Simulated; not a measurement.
According to r²SCAN (plane waves, PAW), CuI in the zinc blende structure (F-43m) relaxes to a = 6.021 Å. Cu has 4 nearest neighbours from 2.61 Å (tetrahedral); I has 4 nearest neighbours from 2.61 Å (tetrahedral). Its formation energy from the elements is -0.19 eV/atom, with no fitted shifts.

The Kohn–Sham gap is 1.67 eV (direct). The valence maximum lies at Γ and the conduction minimum at Γ. HSE06 on the same cell gives 2.66 eV. Gap from r²SCAN with spin–orbit coupling: 1.52 eV. Electrons at the band edge weigh 0.18 mₑ (isotropic).

An equation-of-state fit gives a bulk modulus of 43.8 GPa. The relaxed-ion elastic constants in GPa are C11 = 56.1, C12 = 37.7, C44 = 22.9. The elastic constants imply a Debye temperature near 184 K. Perturbation theory gives ε∞ = 5.71. Letting the ions move raises it to ε0 = 7.07. Born charges are Cu +1.04, I -1.04 e. The phonon dispersion is stable (no imaginary branch). Without the LO–TO term the highest mode at Γ lies at 129 cm⁻¹. Bader charges are Cu +0.38, I -0.38 e.

Measured, for comparison: gap (eV) 3.12 [temperature not stated; as given in arXiv:2211.14644] against 1.67 (1.52 with spin–orbit coupling); HSE06 2.66; a (Å) 6.053 [temperature not stated; as given in arXiv:2305.18931] against 6.021; B₀ (GPa) 36.6 [temperature not stated; as given in Abhijith M. Gopakumar, M. K. Gupta, R. Mittal et al., Physical Chemistry Chemical Physics (2017), arXiv:1612.07068] against 43.8. The calculation is for a static lattice.

The r²SCAN relaxation kept the symmetry of its start. The run is not spin-polarised. The references are the lowest solids computed at this level, not always the standard phases. Scalar-relativistic: spin–orbit coupling is off unless named, which matters more the heavier the elements.

Potentials: the earlier of the program's two PAW sets. The files were generated under PBE; for other functionals the program regenerates the frozen cores, and for LDA and PBEsol the local potential too.
